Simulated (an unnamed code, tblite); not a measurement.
# The cluster PtSe₂: which spin state is lowest

Is the singlet the ground state of the cluster PtSe₂? Other spin states are computed and compared level by level.

The runs use the unnamed code, Gaussian basis; as each input shows.

Levels to be run: triplet, relaxed (GFN1-xTB, GFN2-xTB, PBE0-D4/def2-TZVP, PBE-D4/def2-TZVP, r2SCAN-D4/def2-TZVP, B3LYP-D4/def2-TZVP, LDA/def2-TZVP, CAM-B3LYP-D4/def2-TZVP, BLYP-D4/def2-TZVP, LC-ωPBE/def2-TZVP, MP2/def2-TZVP, RPA/def2-TZVP); quintet, relaxed (GFN1-xTB, GFN2-xTB, PBE0-D4/def2-TZVP, PBE-D4/def2-TZVP, r2SCAN-D4/def2-TZVP, B3LYP-D4/def2-TZVP, LDA/def2-TZVP, CAM-B3LYP-D4/def2-TZVP, BLYP-D4/def2-TZVP, LC-ωPBE/def2-TZVP, MP2/def2-TZVP, RPA/def2-TZVP); broken-symmetry singlet, at the geometry of the singlet (PBE0-D4/def2-TZVP, PBE-D4/def2-TZVP, r2SCAN-D4/def2-TZVP); the singlet's energies come from earlier runs.

## 1. The geometry

The geometry is that of the singlet, from an earlier relaxation (PBE0-D4/def2-TZVP). At that level it is the lowest of the isomers that a small search found.

3 atoms, charge 0, spin multiplicity 1.

Atoms are counted from 1 here; the program's logs count them from 0.

Bond lengths: Pt1–Se2 2.186 Å, Pt1–Se3 2.186 Å. Angles: Se2–Pt1–Se3 179.5°.

Pt takes a core potential in the def2 sets. No spin-orbit coupling is included.

## 2. Relaxing the triplet

File in.yaml:

```yaml
crystal:
  periodic: [false, false, false]
  atoms:
    - {symbol: Pt, position_ang: [0.005226, 0.002823, 0.000071]}
    - {symbol: Se, position_ang: [1.036946, -1.922803, -0.080401]}
    - {symbol: Se, position_ang: [-1.042182, 1.919970, 0.080321]}
basis:
  gaussian: {orbitals: def2-TZVP}
magnetization: {spin_polarized: true, initial_magnetization: 2}
hamiltonian: {xc: pbe0, dispersion: d4}
scf: {lower_state_search: "off"}
output: {orbitals: {seedname: orbitals}}
relax: {f_tol: 0.02, max_steps: 100}
```

Launch:

```
dft run in.yaml --threads 4 --pin off --events-out ev --progress --plain --max-ram 3916MiB
```

The log of the run (excerpt; [...] marks lines left out):

```text
Functional definition: PBE0
  name "PBE0"
  cite "Adamo & Barone, J. Chem. Phys. 110, 6158 (1999) doi:10.1063/1.478522"
  cite "Perdew, Burke & Ernzerhof, Phys. Rev. Lett. 77, 3865 (1996) doi:10.1103/PhysRevLett.77.3865"
  parent pbe
[...]
1093 factors; integrals over basis functions are off by at most 3.0e-4 eV
[...]
mean field -133930.96573918 eV, -4921.8722092457 hartree, gradient 2.1e-6 eV, S^2 2.008394; 0 other end points of the search recorded, 0 dependent functions left out
[...]
reference -133930.96576355 eV, -4921.8722101414 hartree; 44, 42 occupied and 92, 94 virtual orbitals, 1093 factors
[...]
WARN: the results are in doubt because the forces break the atoms' symmetry
[...]
relax step   9: F+E_penalty+E_count = -133931.43302607 eV  Δ(F+E_penalty+E_count) = -2.299e-4 eV  max|allowed force component| = 3.064e-3 eV/Å  Δτ_max = 0.0097 Å  (39 SCF iters, accepted)
Total energy: -133931.43305045 eV, -4921.8893826181 hartree
Atom 0 at     0.399533     0.216619     0.005646 Å, force     0.003064     0.000320    -0.000008 eV/Å
Atom 1 at     0.824755    -1.999136    -0.081920 Å, force    -0.002222     0.001505     0.000072 eV/Å
Atom 2 at    -1.224298     1.782506     0.076265 Å, force    -0.000842    -0.001825    -0.000064 eV/Å
Dipole moment:     0.096430    -0.007681    -0.000930 e Å
Checks for a lower state left out: stability, starts, cluster_reference, orbital_swaps, neighbouring_geometries, increment
```

It took 72 s on 4 threads of Arm Neoverse V2, shared host; peak memory 0.73 GiB.

Relaxation path: (the energy doesn't fall at every step)

```csv
step,energy from step 1 (eV),largest force component (eV/Å)
1,0.0000,1.7034
2,-0.1240,0.5144
3,-0.1430,0.1528
4,-0.2810,0.5359
5,-0.3642,0.2982
6,-0.3542,0.4852
7,-0.3691,0.0263
8,-0.3688,0.0384
9,-0.3693,0.0031
```

Close pairs (by a distance rule), those that changed most:

```csv
bond,before (Å),after (Å),change (Å)
Pt1–Se2,2.186,2.258,+0.072
Pt1–Se3,2.186,2.257,+0.071
```

## 3. Triplet, first pass, PBE0-D4/def2-SVP

start.molden holds the orbitals of an earlier run on this state, given as this run's starting guess.

File in.yaml:

```yaml
crystal:
  periodic: [false, false, false]
  atoms:
    - {symbol: Pt, position_ang: [0.399533, 0.216619, 0.005646]}
    - {symbol: Se, position_ang: [0.824755, -1.999136, -0.081920]}
    - {symbol: Se, position_ang: [-1.224298, 1.782506, 0.076265]}
basis:
  gaussian: {orbitals: def2-SVP, initial_orbitals: start.molden}
magnetization: {spin_polarized: true, initial_magnetization: 2}
hamiltonian: {xc: pbe0, dispersion: d4}
output: {orbitals: {seedname: orbitals}}
```

Same command.

The log of the run (excerpt; [...] marks lines left out):

```text
Functional definition: PBE0
  name "PBE0"
  cite "Adamo & Barone, J. Chem. Phys. 110, 6158 (1999) doi:10.1063/1.478522"
  cite "Perdew, Burke & Ernzerhof, Phys. Rev. Lett. 77, 3865 (1996) doi:10.1103/PhysRevLett.77.3865"
  parent pbe
[...]
940 factors; integrals over basis functions are off by at most 4.5e-4 eV
[...]
mean field -133915.02726895 eV, -4921.2864812684 hartree, gradient 6.4e-6 eV, S^2 2.284804; 17 other end points of the search recorded, 0 dependent functions left out
reference -133915.02729363 eV, -4921.2864821754 hartree; 44, 42 occupied and 52, 54 virtual orbitals, 940 factors
Total energy: -133915.12630508 eV, -4921.2901207790 hartree
```

Run time: 28 s. Hardware: 4 threads of Arm Neoverse V2, shared host.

From the report: HOMO -7.03 eV, LUMO -5.11 eV (over both spins); ⟨S²⟩ 2.285 (pure: 2.00); the next solution that the search met lies 0.010 eV higher. Doubts: spin contamination.

## 4. Triplet, GFN1-xTB

Tight binding, by tblite at 300 K electronic temperature and without a spin-polarisation term:

```python
tblite.interface.Calculator('GFN1-xTB', numbers, positions, charge=0, uhf=2).singlepoint()
```

Energy -299.4153 eV.

## 5. Triplet, GFN2-xTB

Tight binding, by tblite at 300 K electronic temperature and without a spin-polarisation term:

```python
tblite.interface.Calculator('GFN2-xTB', numbers, positions, charge=0, uhf=2).singlepoint()
```

Energy -296.1724 eV.

## 6. Triplet, PBE0-D4/def2-TZVP

in.yaml, as its differences from that of step 3:

```diff
@@ -7,5 +7,6 @@
 basis:
-  gaussian: {orbitals: def2-SVP, initial_orbitals: start.molden}
+  gaussian: {orbitals: def2-TZVP, initial_orbitals: start.molden}
 magnetization: {spin_polarized: true, initial_magnetization: 2}
 hamiltonian: {xc: pbe0, dispersion: d4}
+scf: {omitted_lower_state_checks: [starts]}
 output: {orbitals: {seedname: orbitals}}
```

Launched as before.

The log of the run (excerpt; [...] marks lines left out):

```text
Functional definition: PBE0
  name "PBE0"
  cite "Adamo & Barone, J. Chem. Phys. 110, 6158 (1999) doi:10.1063/1.478522"
  cite "Perdew, Burke & Ernzerhof, Phys. Rev. Lett. 77, 3865 (1996) doi:10.1103/PhysRevLett.77.3865"
  parent pbe
[...]
1020 factors; integrals over basis functions are off by at most 9.8e-4 eV
[...]
mean field -133931.40378744 eV, -4921.8883072225 hartree, gradient 7.2e-6 eV, S^2 2.307187; 0 other end points of the search recorded, 0 dependent functions left out
reference -133931.40381172 eV, -4921.8883081148 hartree; 44, 42 occupied and 92, 94 virtual orbitals, 1020 factors
Total energy: -133931.50282317 eV, -4921.8919467184 hartree
Checks for a lower state left out: starts
```

It took 7 s on 4 threads of Arm Neoverse V2, shared host.

From the report: HOMO -7.03 eV, LUMO -5.10 eV (over both spins); ⟨S²⟩ 2.307 (pure: 2.00). Doubts: spin contamination.

## 7. Triplet, PBE-D4/def2-TZVP

in.yaml, as its differences from that of step 6:

```diff
@@ -9,3 +9,3 @@
 magnetization: {spin_polarized: true, initial_magnetization: 2}
-hamiltonian: {xc: pbe0, dispersion: d4}
+hamiltonian: {xc: pbe, dispersion: d4}
 scf: {omitted_lower_state_checks: [starts]}
```

Launched as before.

The log of the run (excerpt; [...] marks lines left out):

```text
Functional definition: PBE
  name "PBE"
  cite "Perdew, Burke & Ernzerhof, Phys. Rev. Lett. 77, 3865 (1996) doi:10.1103/PhysRevLett.77.3865"
  parent pbe
[...]
1170 factors; their error is unknown
[...]
mean field -133929.41136760 eV, -4921.8150871439 hartree, gradient 9.6e-6 eV, S^2 2.008029; 0 other end points of the search recorded, 0 dependent functions left out
reference -133929.41139947 eV, -4921.8150883150 hartree; 44, 42 occupied and 92, 94 virtual orbitals, 1170 factors
Total energy: -133929.52587237 eV, -4921.8192951166 hartree
Checks for a lower state left out: starts
```

It took 3.7 s on 4 threads of Arm Neoverse V2, shared host.

HOMO -5.73 eV, LUMO -5.89 eV (over both spins; with the spin held, an empty level of the minority spin lies below the top filled one); ⟨S²⟩ 2.008 (pure: 2.00).

## 8. Triplet, r2SCAN-D4/def2-TZVP

in.yaml, as its differences from that of step 7:

```diff
@@ -9,3 +9,3 @@
 magnetization: {spin_polarized: true, initial_magnetization: 2}
-hamiltonian: {xc: pbe, dispersion: d4}
+hamiltonian: {xc: r2scan, dispersion: d4}
 scf: {omitted_lower_state_checks: [starts]}
```

Same command.

The log of the run (excerpt; [...] marks lines left out):

```text
Functional definition: r2SCAN
  name "r2SCAN"
  cite "Furness, Kaplan, Ning, Perdew & Sun, J. Phys. Chem. Lett. 11, 8208 (2020) doi:10.1021/acs.jpclett.0c02405"
  cite "Furness, Kaplan, Ning, Perdew & Sun, J. Phys. Chem. Lett. 11, 9248 (2020) doi:10.1021/acs.jpclett.0c03077"
  parent r2scan
[...]
1170 factors; their error is unknown
[...]
mean field -133948.29403591 eV, -4922.5090124052 hartree, gradient 2.1e-6 eV, S^2 2.046793; 0 other end points of the search recorded, 0 dependent functions left out
reference -133948.29404848 eV, -4922.5090128671 hartree; 44, 42 occupied and 92, 94 virtual orbitals, 1170 factors
Total energy: -133948.31634005 eV, -4922.5098320669 hartree
Checks for a lower state left out: starts
```

It took 17 s on 4 threads of Arm Neoverse V2, shared host.

From the report: HOMO -6.12 eV, LUMO -5.81 eV (over both spins); ⟨S²⟩ 2.047 (pure: 2.00).

## 9. Triplet, B3LYP-D4/def2-TZVP

in.yaml, as its differences from that of step 8:

```diff
@@ -9,3 +9,3 @@
 magnetization: {spin_polarized: true, initial_magnetization: 2}
-hamiltonian: {xc: r2scan, dispersion: d4}
+hamiltonian: {xc: {name: B3LYP}, dispersion: d4}
 scf: {omitted_lower_state_checks: [starts]}
```

Same command.

The log of the run (excerpt; [...] marks lines left out):

```text
Functional definition: B3LYP
  name "B3LYP"
  cite "Stephens, Devlin, Chabalowski & Frisch, J. Phys. Chem. 98, 11623 (1994) doi:10.1021/j100096a001"
  cite "Becke, Phys. Rev. A 38, 3098 (1988) doi:10.1103/PhysRevA.38.3098"
  cite "Lee, Yang & Parr, Phys. Rev. B 37, 785 (1988) doi:10.1103/PhysRevB.37.785"
  cite "Vosko, Wilk & Nusair, Can. J. Phys. 58, 1200 (1980) doi:10.1139/p80-159"
[...]
1020 factors; integrals over basis functions are off by at most 9.8e-4 eV
[...]
mean field -133950.18868802 eV, -4922.5786395858 hartree, gradient 8.3e-6 eV, S^2 2.016408; 0 other end points of the search recorded, 0 dependent functions left out
reference -133950.18889285 eV, -4922.5786471131 hartree; 44, 42 occupied and 92, 94 virtual orbitals, 1020 factors
Total energy: -133950.38054224 eV, -4922.5856900985 hartree
Checks for a lower state left out: starts
```

Wall time 13 s (4 threads of Arm Neoverse V2, shared host).

HOMO -6.78 eV, LUMO -5.40 eV (over both spins); ⟨S²⟩ 2.016 (pure: 2.00).

## 10. Triplet, LDA/def2-TZVP

in.yaml, as its differences from that of step 9:

```diff
@@ -9,3 +9,3 @@
 magnetization: {spin_polarized: true, initial_magnetization: 2}
-hamiltonian: {xc: {name: B3LYP}, dispersion: d4}
+hamiltonian: {xc: lda}
 scf: {omitted_lower_state_checks: [starts]}
```

Launched as before.

The log of the run (excerpt; [...] marks lines left out):

```text
Functional definition: SPW92
  name "SPW92"
  cite "Dirac, Proc. Camb. Phil. Soc. 26, 376 (1930) doi:10.1017/S0305004100016108"
  cite "Slater, Phys. Rev. 81, 385 (1951) doi:10.1103/PhysRev.81.385"
  cite "Perdew & Wang, Phys. Rev. B 45, 13244 (1992) doi:10.1103/PhysRevB.45.13244"
[...]
1170 factors; their error is unknown
[...]
mean field -133757.19060770 eV, -4915.4860909530 hartree, gradient 2.0e-6 eV, S^2 2.003386; 0 other end points of the search recorded, 0 dependent functions left out
reference -133757.19063697 eV, -4915.4860920284 hartree; 44, 42 occupied and 92, 94 virtual orbitals, 1170 factors
Total energy: -133757.19063697 eV, -4915.4860920284 hartree
Checks for a lower state left out: starts
```

Wall time 1.7 s (4 threads of Arm Neoverse V2, shared host).

Report: HOMO -5.82 eV, LUMO -6.24 eV (over both spins; with the spin held, an empty level of the minority spin lies below the top filled one); ⟨S²⟩ 2.003 (pure: 2.00).

## 11. Triplet, CAM-B3LYP-D4/def2-TZVP

in.yaml, as its differences from that of step 10:

```diff
@@ -9,3 +9,3 @@
 magnetization: {spin_polarized: true, initial_magnetization: 2}
-hamiltonian: {xc: lda}
+hamiltonian: {xc: {name: CAM-B3LYP}, dispersion: d4}
 scf: {omitted_lower_state_checks: [starts]}
```

Same command.

The log of the run (excerpt; [...] marks lines left out):

```text
Functional definition: CAM-B3LYP
  name "CAM-B3LYP"
  cite "Yanai, Tew & Handy, Chem. Phys. Lett. 393, 51 (2004) doi:10.1016/j.cplett.2004.06.011"
  cite "Iikura, Tsuneda, Yanai & Hirao, J. Chem. Phys. 115, 3540 (2001) doi:10.1063/1.1383587"
  cite "Becke, Phys. Rev. A 38, 3098 (1988) doi:10.1103/PhysRevA.38.3098"
  cite "Lee, Yang & Parr, Phys. Rev. B 37, 785 (1988) doi:10.1103/PhysRevB.37.785"
[...]
1020 factors; integrals over basis functions are off by at most 9.8e-4 eV
214 factors; integrals over basis functions are off by at most 8.9e-5 eV
[...]
mean field -133952.09265657 eV, -4922.6486091395 hartree, gradient 2.9e-6 eV, S^2 2.341318; 0 other end points of the search recorded, 0 dependent functions left out
reference -133952.09275657 eV, -4922.6486128143 hartree; 44, 42 occupied and 92, 94 virtual orbitals, 1020 factors
Total energy: -133952.19968756 eV, -4922.6525424558 hartree
Checks for a lower state left out: starts
```

Wall time 16 s (4 threads of Arm Neoverse V2, shared host); peak memory 0.57 GiB.

HOMO -8.28 eV, LUMO -4.16 eV (over both spins); ⟨S²⟩ 2.341 (pure: 2.00). Doubts: spin contamination.

## 12. Triplet, BLYP-D4/def2-TZVP

in.yaml, as its differences from that of step 11:

```diff
@@ -9,3 +9,3 @@
 magnetization: {spin_polarized: true, initial_magnetization: 2}
-hamiltonian: {xc: {name: CAM-B3LYP}, dispersion: d4}
+hamiltonian: {xc: {name: BLYP}, dispersion: d4}
 scf: {omitted_lower_state_checks: [starts]}
```

Same command.

The log of the run (excerpt; [...] marks lines left out):

```text
Functional definition: BLYP
  name "BLYP"
  cite "Becke, Phys. Rev. A 38, 3098 (1988) doi:10.1103/PhysRevA.38.3098"
  cite "Lee, Yang & Parr, Phys. Rev. B 37, 785 (1988) doi:10.1103/PhysRevB.37.785"
[...]
1170 factors; their error is unknown
[...]
mean field -133949.54438871 eV, -4922.5549620228 hartree, gradient 1.6e-6 eV, S^2 2.006559; 0 other end points of the search recorded, 0 dependent functions left out
reference -133949.54466132 eV, -4922.5549720412 hartree; 44, 42 occupied and 92, 94 virtual orbitals, 1170 factors
Total energy: -133949.77745306 eV, -4922.5635269798 hartree
Checks for a lower state left out: starts
```

Run time: 3.2 s. Hardware: 4 threads of Arm Neoverse V2, shared host.

HOMO -5.53 eV, LUMO -5.81 eV (over both spins; with the spin held, an empty level of the minority spin lies below the top filled one); ⟨S²⟩ 2.007 (pure: 2.00).

## 13. Triplet, LC-ωPBE/def2-TZVP

in.yaml, as its differences from that of step 12:

```diff
@@ -9,3 +9,3 @@
 magnetization: {spin_polarized: true, initial_magnetization: 2}
-hamiltonian: {xc: {name: BLYP}, dispersion: d4}
+hamiltonian: {xc: {name: LC-wPBE}}
 scf: {omitted_lower_state_checks: [starts]}
```

The command is unchanged.

The log of the run (excerpt; [...] marks lines left out):

```text
Functional definition: LC-wPBE
  name "LC-wPBE"
  cite "Vydrov & Scuseria, J. Chem. Phys. 125, 234109 (2006) doi:10.1063/1.2409292"
  cite "Heyd & Scuseria, J. Chem. Phys. 120, 7274 (2004) doi:10.1063/1.1668634"
  cite "Ernzerhof & Perdew, J. Chem. Phys. 109, 3313 (1998) doi:10.1063/1.476928"
  cite "Perdew, Burke & Ernzerhof, Phys. Rev. Lett. 77, 3865 (1996) doi:10.1103/PhysRevLett.77.3865"
  parent pbe
[...]
1170 factors; their error is unknown
266 factors; integrals over basis functions are off by at most 7.3e-5 eV
[...]
mean field -133928.81387266 eV, -4921.7931296098 hartree, gradient 5.2e-6 eV, S^2 2.580914; 0 other end points of the search recorded, 0 dependent functions left out
reference -133928.81387267 eV, -4921.7931296100 hartree; 44, 42 occupied and 92, 94 virtual orbitals, 1170 factors
Total energy: -133928.81387267 eV, -4921.7931296100 hartree
Checks for a lower state left out: starts
```

It took 12 s on 4 threads of Arm Neoverse V2, shared host.

From the report: HOMO -9.53 eV, LUMO -2.88 eV (over both spins); ⟨S²⟩ 2.581 (pure: 2.00). Doubts: spin contamination.

[end of part 1 of 3]
